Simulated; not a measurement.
With PBEsol in a plane-wave PAW code, Al in the fcc (Cu type) structure (Fm-3m) relaxes to a = 4.014 Å. Al has 12 nearest neighbours from 2.84 Å (cuboctahedral).

Electronic character: metallic (no gap).

An equation-of-state fit gives a bulk modulus of 82.5 GPa. The relaxed-ion elastic constants in GPa are C11 = 119, C12 = 64.1, C44 = 36.7. The elastic constants imply a Debye temperature near 454 K.

Measured, for comparison: a (Å) 4.018 [static lattice; 0 K; as given in Daniel Mejia-Rodriguez, S. B. Trickey, Physical review. B. (2018), arXiv:1807.09216] against 4.014; B₀ (GPa) 80.8 [static lattice; 0 K; as given in H. Levämäki, M. P. J. Punkkinen, K. Kokko et al., Physical Review B (2014), arXiv:1402.3671] against 82.5; C11 (GPa) 114 [0 K or low temperature; 0 K; as given in Changle Li, Song Lu, Levente Vitos, Scripta Materialia (2021), arXiv:2102.01972] against 119. The calculation is for a static lattice.

The PBEsol relaxation kept the symmetry of its start. As this level gives no gap, shear constants depend on the k-mesh and smearing (Fermi–Dirac, 0.1 eV here).

Potentials: the earlier of the program's two PAW sets. The files were generated under PBE; for other functionals the program regenerates the frozen cores, and for LDA and PBEsol the local potential too.
